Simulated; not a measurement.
# AlN2 (doublet): correlated methods under varied settings at a displaced geometry (v2), part 2 of 2

Gaussian basis; the settings change from run to run. Earlier steps stand in the parts before.

### 6 MP2 on ROHF/STO-3G

in.yaml reads:

```yaml
crystal:
  periodic: [false, false, false]
  atoms:
    - {symbol: N, position_ang: [0.084376, 0.005225, 1.820498]}
    - {symbol: Al, position_ang: [-0.080498, 0.013599, -0.036409]}
    - {symbol: N, position_ang: [-0.003878, -0.018825, -1.784089]}
basis:
  gaussian: {orbitals: STO-3G}
magnetization: {spin_polarized: false, initial_magnetization: 1}
correlation: {method: mp2, electrons: outside_noble_gas}
output: {forces: true}
```

Launch:

```bash
$ dft run in.yaml --threads 1 --pin off --events-out ev --progress --plain --max-ram 2393MiB
```

Log:

```text
Functional definition: HF
  name "HF"
  cite "Fock, Z. Phys. 61, 126 (1930) doi:10.1007/BF01340294"
  parent pbe
  exchange = exact_x
  correlation = 0
223 factors; integrals over basis functions are off by at most 3.2e-5 eV
mean field evaluation 1: about -9409.9200 eV, gradient 4.1e1 eV
mean field evaluation 2: about -9409.9316 eV, gradient 4.1e1 eV
mean field evaluation 4: about -9412.2910 eV, gradient 3.6e1 eV
mean field evaluation 8: about -9420.1186 eV, gradient 2.3e0 eV
mean field evaluation 16: about -9420.7057 eV, gradient 1.6e-2 eV
mean field evaluation 32: about -9420.9702 eV, gradient 9.9e-3 eV
mean field evaluation 64: about -9420.5095 eV, gradient 4.2e0 eV
mean field evaluation 96: about -9420.9716 eV, gradient 1.9e-1 eV
mean field evaluation 128: about -9420.6001 eV, gradient 8.3e-2 eV
mean field evaluation 160: about -9420.9702 eV, gradient 2.9e-3 eV
mean field evaluation 192: about -9420.9648 eV, gradient 2.9e-6 eV
mean field evaluation 224: about -9415.6817 eV, gradient 1.1e1 eV
mean field evaluation 256: about -9416.9181 eV, gradient 1.5e1 eV
mean field -9420.97024866 eV, -346.2142708752 hartree, gradient 1.7e-6 eV, S^2 0.750000; 18 other end points of the search recorded, 0 dependent functions left out
mean field evaluation 288: about -9417.9479 eV, gradient 3.1e0 eV
unrestricted determinant -9424.56192323 eV, -346.3462624813 hartree, S^2 2.3874
7 core orbitals not correlated: weight in the atoms' cores, before any rotation towards them, 0.999 or more for the frozen orbitals, at most 0.000 for the correlated occupied ones
reference -9420.97024866 eV, -346.2142708752 hartree; 7, 6 occupied and 5, 6 virtual orbitals, 223 factors
second order -3.07382927 eV of doubles, -0.01636101 eV of singles
the calculation of the forces begins
WARN: the method's energy lies above the unrestricted determinant's, so it is not that of the lowest state
Total energy: -9424.06043895 eV, -346.3278332737 hartree
Atom 0 at     0.084376     0.005225     1.820498 Å, force    -0.192515     0.013667    -1.812366 eV/Å
Atom 1 at    -0.080498     0.013599    -0.036409 Å, force     0.334990    -0.065590    -0.671680 eV/Å
Atom 2 at    -0.003878    -0.018825    -1.784089 Å, force    -0.142475     0.051923     2.484046 eV/Å
Dipole moment:    -0.054678     0.011629     0.194104 e Å
```

Wall time 0.75 s (1 thread of Intel Xeon 6975P-C, shared host).

The report marks this result as in doubt.

### 7 CCSDT(Q)/B on UHF/STO-3G

in.yaml: that of step 6 with these lines changed.

```diff
@@ -8,4 +8,3 @@
   gaussian: {orbitals: STO-3G}
-magnetization: {spin_polarized: false, initial_magnetization: 1}
-correlation: {method: mp2, electrons: outside_noble_gas}
-output: {forces: true}
+magnetization: {spin_polarized: true, initial_magnetization: 1}
+correlation: {method: ccsdt_q_b, electrons: outside_noble_gas, diis_vectors: 4}
```

Launched as before.

Log:

```text
Functional definition: HF
  name "HF"
  cite "Fock, Z. Phys. 61, 126 (1930) doi:10.1007/BF01340294"
  parent pbe
  exchange = exact_x
  correlation = 0
318 factors; integrals over basis functions are off by at most 2.6e-8 eV
mean field evaluation 1: about -9410.1436 eV, gradient 3.0e1 eV
mean field evaluation 2: about -9410.1539 eV, gradient 3.0e1 eV
mean field evaluation 4: about -9416.0793 eV, gradient 1.3e1 eV
mean field evaluation 8: about -9417.8055 eV, gradient 4.4e0 eV
mean field evaluation 16: about -9423.9308 eV, gradient 4.9e0 eV
mean field evaluation 32: about -9424.5620 eV, gradient 2.2e-2 eV
mean field evaluation 64: about -9424.0626 eV, gradient 1.6e-4 eV
mean field evaluation 96: about -9417.8991 eV, gradient 1.7e-1 eV
mean field evaluation 128: about -9417.9672 eV, gradient 2.2e-1 eV
mean field evaluation 160: about -9413.9210 eV, gradient 2.0e1 eV
mean field evaluation 192: about -9423.9178 eV, gradient 5.4e-1 eV
mean field evaluation 224: about -9424.4255 eV, gradient 1.5e0 eV
mean field evaluation 256: about -9424.3831 eV, gradient 6.4e-1 eV
mean field evaluation 288: about -9424.5634 eV, gradient 6.9e-4 eV
mean field evaluation 320: about -9423.1739 eV, gradient 6.0e-5 eV
mean field evaluation 352: about -9423.8565 eV, gradient 1.8e-2 eV
mean field evaluation 384: about -9422.7525 eV, gradient 1.7e-1 eV
mean field evaluation 416: about -9423.9842 eV, gradient 4.8e-1 eV
mean field evaluation 448: about -9424.0193 eV, gradient 6.7e-1 eV
mean field evaluation 480: about -9423.9583 eV, gradient 2.9e-1 eV
mean field evaluation 512: about -9422.4707 eV, gradient 1.9e-2 eV
mean field evaluation 544: about -9421.9798 eV, gradient 2.1e0 eV
mean field evaluation 576: about -9422.9520 eV, gradient 7.2e-1 eV
mean field evaluation 608: about -9423.8557 eV, gradient 6.2e-3 eV
mean field evaluation 640: about -9420.4131 eV, gradient 5.9e0 eV
mean field evaluation 672: about -9422.7576 eV, gradient 6.8e-2 eV
mean field evaluation 704: about -9420.8281 eV, gradient 1.8e-3 eV
mean field evaluation 736: about -9422.8814 eV, gradient 1.8e-1 eV
mean field evaluation 768: about -9422.7164 eV, gradient 1.3e-1 eV
mean field evaluation 800: about -9422.3245 eV, gradient 2.9e0 eV
mean field evaluation 832: about -9419.6292 eV, gradient 5.0e-1 eV
mean field evaluation 864: about -9421.3389 eV, gradient 4.8e-3 eV
mean field evaluation 896: about -9413.9401 eV, gradient 1.3e1 eV
mean field evaluation 928: about -9422.5271 eV, gradient 8.8e-2 eV
mean field evaluation 960: about -9416.5129 eV, gradient 9.2e-1 eV
mean field evaluation 992: about -9419.8895 eV, gradient 3.4e0 eV
mean field evaluation 1024: about -9420.4206 eV, gradient 2.5e-1 eV
mean field evaluation 1056: about -9419.3449 eV, gradient 3.2e0 eV
mean field evaluation 1088: about -9421.1116 eV, gradient 4.7e-1 eV
mean field evaluation 1120: about -9424.5633 eV, gradient 4.1e-2 eV
mean field evaluation 1152: about -9421.7778 eV, gradient 2.6e-1 eV
mean field evaluation 1184: about -9422.0571 eV, gradient 6.4e-2 eV
mean field evaluation 1216: about -9421.8602 eV, gradient 6.8e-1 eV
mean field evaluation 1248: about -9421.9166 eV, gradient 3.5e-1 eV
mean field evaluation 1280: about -9422.9035 eV, gradient 5.6e-1 eV
mean field evaluation 1312: about -9420.5806 eV, gradient 3.9e-4 eV
mean field evaluation 1344: about -9422.7356 eV, gradient 3.1e0 eV
mean field evaluation 1376: about -9423.1581 eV, gradient 9.8e-1 eV
mean field evaluation 1408: about -9420.9644 eV, gradient 2.9e0 eV
mean field evaluation 1440: about -9421.4750 eV, gradient 1.6e-2 eV
mean field evaluation 1472: about -9421.2304 eV, gradient 1.7e-3 eV
mean field evaluation 1504: about -9422.0516 eV, gradient 2.1e-1 eV
mean field evaluation 1536: about -9424.3878 eV, gradient 1.9e-3 eV
mean field evaluation 1568: about -9422.9974 eV, gradient 9.6e-4 eV
mean field evaluation 1600: about -9422.0575 eV, gradient 6.8e-1 eV
mean field evaluation 1632: about -9424.0937 eV, gradient 1.2e-1 eV
mean field evaluation 1664: about -9423.8565 eV, gradient 1.5e-1 eV
mean field evaluation 1696: about -9424.0623 eV, gradient 5.7e-2 eV
mean field evaluation 1728: about -9424.0624 eV, gradient 1.6e-1 eV
mean field evaluation 1760: about -9423.9276 eV, gradient 2.3e-1 eV
mean field evaluation 1792: about -9423.6659 eV, gradient 6.0e-2 eV
mean field evaluation 1824: about -9421.0942 eV, gradient 4.9e-2 eV
mean field -9424.56203071 eV, -346.3462664310 hartree, gradient 1.8e-6 eV, S^2 2.387484; 33 other end points of the search recorded, 0 dependent functions left out
determinant -9424.56203071 eV, -346.3462664310 hartree, with singles and doubles -9427.38082125 eV, -346.4498550727 hartree
determinant -9424.38784314 eV, -346.3398651558 hartree, with singles and doubles -9427.34909249 eV, -346.4486890624 hartree
determinant -9424.08563602 eV, -346.3287592492 hartree, with singles and doubles -9426.74920317 eV, -346.4266435365 hartree
determinant -9423.85566451 eV, -346.3203079520 hartree, with singles and doubles -9427.25268666 eV, -346.4451462135 hartree
determinant -9423.67881703 eV, -346.3138089269 hartree, with singles and doubles -9427.29866134 eV, -346.4468357517 hartree
determinant -9423.17385579 eV, -346.2952519437 hartree, with singles and doubles -9426.51062712 eV, -346.4178760281 hartree
determinant -9422.99735130 eV, -346.2887655232 hartree, with singles and doubles -9426.42113666 eV, -346.4145873144 hartree
determinant -9422.93850265 eV, -346.2866028754 hartree, with singles and doubles -9426.68778667 eV, -346.4243865218 hartree
determinant -9422.89184820 eV, -346.2848883559 hartree, with singles and doubles -9424.48862619 eV, -346.3435688648 hartree
determinant -9422.88223783 eV, -346.2845351813 hartree, with singles and doubles -9426.52370945 eV, -346.4183567951 hartree
determinant -9422.75516576 eV, -346.2798653689 hartree, with singles and doubles -9425.88125621 eV, -346.3947470741 hartree
determinant -9422.53066306 eV, -346.2716150467 hartree, with singles and doubles -9425.85412846 eV, -346.3937501477 hartree
determinant -9422.47076784 eV, -346.2694139380 hartree, with singles and doubles -9426.05322788 eV, -346.4010669162 hartree
determinant -9422.11730578 eV, -346.2564244470 hartree, with singles and doubles -9425.26626414 eV, -346.3721465324 hartree
determinant -9422.05817399 eV, -346.2542513937 hartree, with singles and doubles -9424.97854190 eV, -346.3615729351 hartree
determinant -9422.05795734 eV, -346.2542434320 hartree, with singles and doubles -9424.93365018 eV, -346.3599231947 hartree
determinant -9421.47004890 eV, -346.2326381951 hartree, with singles and doubles -9424.94396928 eV, -346.3603024145 hartree
determinant -9421.37642475 eV, -346.2291975714 hartree, with singles and doubles -9424.47428524 eV, -346.3430418445 hartree
determinant -9421.33890009 eV, -346.2278185655 hartree, with singles and doubles -9424.38315258 eV, -346.3396927811 hartree
determinant -9421.23039106 eV, -346.2238309320 hartree, with singles and doubles -9424.60983877 eV, -346.3480233447 hartree
determinant -9421.13427118 eV, -346.2202985919 hartree, with singles and doubles -9422.92247298 eV, -346.2860137957 hartree
determinant -9421.09629090 eV, -346.2189028421 hartree, with singles and doubles -9422.97987875 eV, -346.2881234189 hartree
determinant -9424.56203071 eV, -346.3462664310 hartree, with singles and doubles -9427.48054094 eV, -346.4535197036 hartree
determinant -9424.38784314 eV, -346.3398651558 hartree, with singles and doubles -9427.41629626 eV, -346.4511587552 hartree
determinant -9423.85566451 eV, -346.3203079520 hartree, with singles and doubles -9427.45301269 eV, -346.4525080594 hartree
determinant -9423.67881703 eV, -346.3138089269 hartree, with singles and doubles -9427.48637045 eV, -346.4537339343 hartree
7 core orbitals not correlated: weight in the atoms' cores, before any rotation towards them, 0.999 or more for the frozen orbitals, at most 0.000 for the correlated occupied ones
reference -9424.38784314 eV, -346.3398651558 hartree; 7, 6 occupied and 5, 6 virtual orbitals, 318 factors
second order -1.91518594 eV of doubles, -0.00000000 eV of singles
cycle   1  -2.17714473 eV  change   -2.6e-1 eV  update   1.4e-1
cycle   2  -2.55404531 eV  change   -3.8e-1 eV  update   9.2e-2
cycle   3  -3.04685928 eV  change   -4.9e-1 eV  update   6.8e-2
cycle   4  -3.18428219 eV  change   -1.4e-1 eV  update   3.9e-2
cycle   5  -3.29729228 eV  change   -1.1e-1 eV  update   3.4e-2
cycle   6  -3.37973103 eV  change   -8.2e-2 eV  update   2.1e-2
cycle   7  -3.40530909 eV  change   -2.6e-2 eV  update   1.7e-2
cycle   8  -3.44149438 eV  change   -3.6e-2 eV  update   1.4e-2
cycle   9  -3.46528726 eV  change   -2.4e-2 eV  update   1.1e-2
cycle  10  -3.47406529 eV  change   -8.8e-3 eV  update   8.7e-3
cycle  11  -3.49227865 eV  change   -1.8e-2 eV  update   7.5e-3
cycle  12  -3.50610955 eV  change   -1.4e-2 eV  update   6.2e-3
cycle  13  -3.51842591 eV  change   -1.2e-2 eV  update   5.3e-3
cycle  14  -3.53297980 eV  change   -1.5e-2 eV  update   4.4e-3
cycle  15  -3.53983862 eV  change   -6.9e-3 eV  update   3.4e-3
cycle  16  -3.54561266 eV  change   -5.8e-3 eV  update   2.6e-3
cycle  17  -3.54869802 eV  change   -3.1e-3 eV  update   2.2e-3
cycle  18  -3.54895199 eV  change   -2.5e-4 eV  update   1.8e-3
cycle  19  -3.54996036 eV  change   -1.0e-3 eV  update   1.5e-3
cycle  20  -3.55002457 eV  change   -6.4e-5 eV  update   1.3e-3
cycle  21  -3.54869733 eV  change    1.3e-3 eV  update   1.1e-3
cycle  22  -3.54909159 eV  change   -3.9e-4 eV  update   9.1e-4
cycle  23  -3.54784133 eV  change    1.3e-3 eV  update   8.3e-4
cycle  24  -3.54741612 eV  change    4.3e-4 eV  update   7.6e-4
cycle  25  -3.54701128 eV  change    4.0e-4 eV  update   7.2e-4
cycle  26  -3.54682059 eV  change    1.9e-4 eV  update   6.7e-4
cycle  27  -3.54635377 eV  change    4.7e-4 eV  update   6.3e-4
cycle  28  -3.54648281 eV  change   -1.3e-4 eV  update   6.0e-4
cycle  29  -3.54616389 eV  change    3.2e-4 eV  update   5.8e-4
cycle  30  -3.54619303 eV  change   -2.9e-5 eV  update   5.6e-4
cycle  31  -3.54622372 eV  change   -3.1e-5 eV  update   5.3e-4
cycle  32  -3.54618170 eV  change    4.2e-5 eV  update   5.0e-4
cycle  33  -3.54599267 eV  change    1.9e-4 eV  update   4.7e-4
cycle  34  -3.54597445 eV  change    1.8e-5 eV  update   4.5e-4
cycle  35  -3.54552268 eV  change    4.5e-4 eV  update   4.2e-4
cycle  36  -3.54533256 eV  change    1.9e-4 eV  update   4.0e-4
cycle  37  -3.54513722 eV  change    2.0e-4 eV  update   3.9e-4
cycle  38  -3.54481995 eV  change    3.2e-4 eV  update   3.7e-4
cycle  39  -3.54457731 eV  change    2.4e-4 eV  update   3.4e-4
cycle  40  -3.54450540 eV  change    7.2e-5 eV  update   3.2e-4
cycle  41  -3.54432940 eV  change    1.8e-4 eV  update   2.9e-4
cycle  42  -3.54444195 eV  change   -1.1e-4 eV  update   2.6e-4
cycle  43  -3.54453215 eV  change   -9.0e-5 eV  update   2.5e-4
cycle  44  -3.54475142 eV  change   -2.2e-4 eV  update   2.3e-4
cycle  45  -3.54489817 eV  change   -1.5e-4 eV  update   1.9e-4
cycle  46  -3.54536801 eV  change   -4.7e-4 eV  update   1.8e-4
cycle  47  -3.54553151 eV  change   -1.6e-4 eV  update   1.6e-4
cycle  48  -3.54588913 eV  change   -3.6e-4 eV  update   1.4e-4
cycle  49  -3.54613845 eV  change   -2.5e-4 eV  update   1.3e-4
cycle  50  -3.54641073 eV  change   -2.7e-4 eV  update   1.1e-4
cycle  51  -3.54649938 eV  change   -8.9e-5 eV  update   9.4e-5
cycle  52  -3.54668903 eV  change   -1.9e-4 eV  update   8.6e-5
cycle  53  -3.54674626 eV  change   -5.7e-5 eV  update   7.2e-5
cycle  54  -3.54681123 eV  change   -6.5e-5 eV  update   6.0e-5
cycle  55  -3.54683778 eV  change   -2.7e-5 eV  update   5.2e-5
cycle  56  -3.54684124 eV  change   -3.5e-6 eV  update   4.6e-5
cycle  57  -3.54681597 eV  change    2.5e-5 eV  update   3.7e-5
cycle  58  -3.54682851 eV  change   -1.3e-5 eV  update   3.5e-5
cycle  59  -3.54678655 eV  change    4.2e-5 eV  update   2.9e-5
cycle  60  -3.54677160 eV  change    1.5e-5 eV  update   2.7e-5
cycle  61  -3.54672157 eV  change    5.0e-5 eV  update   2.5e-5
cycle  62  -3.54666994 eV  change    5.2e-5 eV  update   2.3e-5
cycle  63  -3.54663069 eV  change    3.9e-5 eV  update   2.0e-5
cycle  64  -3.54662005 eV  change    1.1e-5 eV  update   1.9e-5
cycle  65  -3.54659441 eV  change    2.6e-5 eV  update   1.7e-5
cycle  66  -3.54657810 eV  change    1.6e-5 eV  update   1.6e-5
cycle  67  -3.54655860 eV  change    1.9e-5 eV  update   1.5e-5
cycle  68  -3.54654670 eV  change    1.2e-5 eV  update   1.5e-5
cycle  69  -3.54653763 eV  change    9.1e-6 eV  update   1.4e-5
cycle  70  -3.54653662 eV  change    1.0e-6 eV  update   1.4e-5
cycle  71  -3.54652643 eV  change    1.0e-5 eV  update   1.4e-5
cycle  72  -3.54652435 eV  change    2.1e-6 eV  update   1.2e-5
cycle  73  -3.54652261 eV  change    1.7e-6 eV  update   1.2e-5
cycle  74  -3.54652245 eV  change    1.6e-7 eV  update   1.1e-5
cycle  75  -3.54652564 eV  change   -3.2e-6 eV  update   1.1e-5
cycle  76  -3.54652830 eV  change   -2.7e-6 eV  update   1.1e-5
cycle  77  -3.54653171 eV  change   -3.4e-6 eV  update   1.1e-5
cycle  78  -3.54653494 eV  change   -3.2e-6 eV  update   9.3e-6
cycle  79  -3.54653667 eV  change   -1.7e-6 eV  update   8.8e-6
cycle  80  -3.54653879 eV  change   -2.1e-6 eV  update   8.3e-6
cycle  81  -3.54654320 eV  change   -4.4e-6 eV  update   7.8e-6
cycle  82  -3.54654262 eV  change    5.8e-7 eV  update   7.0e-6
cycle  83  -3.54654363 eV  change   -1.0e-6 eV  update   6.5e-6
cycle  84  -3.54654337 eV  change    2.5e-7 eV  update   5.3e-6
cycle  85  -3.54654182 eV  change    1.6e-6 eV  update   4.7e-6
cycle  86  -3.54653977 eV  change    2.0e-6 eV  update   4.0e-6
cycle  87  -3.54653854 eV  change    1.2e-6 eV  update   3.6e-6
cycle  88  -3.54653698 eV  change    1.6e-6 eV  update   3.0e-6
cycle  89  -3.54653595 eV  change    1.0e-6 eV  update   2.9e-6
cycle   1  -3.54653301 eV  update   2.6e-6
cycle   2  -3.54653287 eV  change    1.4e-7 eV  update   2.5e-6
cycle   3  -3.54652697 eV  change    5.9e-6 eV  update   2.3e-6
cycle   4  -3.54652540 eV  change    1.6e-6 eV  update   2.0e-6
cycle   5  -3.54652519 eV  change    2.1e-7 eV  update   1.9e-6
cycle   6  -3.54652615 eV  change   -9.5e-7 eV  update   1.8e-6
cycle   7  -3.54652645 eV  change   -3.0e-7 eV  update   1.8e-6
cycle   8  -3.54652937 eV  change   -2.9e-6 eV  update   1.7e-6
cycle   9  -3.54653197 eV  change   -2.6e-6 eV  update   1.6e-6
cycle  10  -3.54653317 eV  change   -1.2e-6 eV  update   1.3e-6
cycle  11  -3.54653364 eV  change   -4.8e-7 eV  update   1.1e-6
perturbative correction -0.01615865 eV, -0.0005938194 hartree
WARN: the results are in doubt because among natural orbitals the method converges to other amplitudes
Total energy: -9427.95053543 eV, -346.4707916827 hartree
In doubt: among natural orbitals the method converges to other amplitudes
```

It took 7.5 s on 1 thread of Intel Xeon 6975P-C, shared host.

From the report: ⟨S²⟩ of the determinant 2.143 (pure doublet: 0.75); correlation -3.5627 eV; T1 0.098; largest double amplitude 0.20. The determinant is far from a pure spin state, so its energy mixes those of several spin states (harmless only where they are near-degenerate, as at dissociation). The program marks this result as in doubt; its last lines say why.

### 8 The runs in one table

 † marks a result that the program doubts.

```tsv
level	correlated	functions	energy (eV)	time
CCSD(T) on ROHF/6-31G †	outside noble gas	31	-9545.7196	14 s
HF/cc-pVDZ		46	-9538.7103	1.9 s
NEVPT4(SD)(3,3)/STO-3G	valence	19	-9427.3083	1.6 s
CASCI(5,5)/6-31G		31	-9537.3664	1.8 s
MP2 on ROHF/STO-3G †	outside noble gas	19	-9424.0604	0.75 s
CCSDT(Q)/B on UHF/STO-3G †	outside noble gas	19	-9427.9505	7.5 s
```

### 9 Summary of results

The summary covers parts 1 to 2.

| quantity | value |
| --- | --- |
| runs | 6 |
| quickest | MP2 on ROHF/STO-3G †, 0.75 s |
| slowest | CCSD(T) on ROHF/6-31G †, 14 s |

In words: Total energies in different bases, with other cores or another treatment of relativity can't be set against each other. CCSD(T) on ROHF/6-31G † took 18 times as long as MP2 on ROHF/STO-3G †; the jobs differ in more than the method.
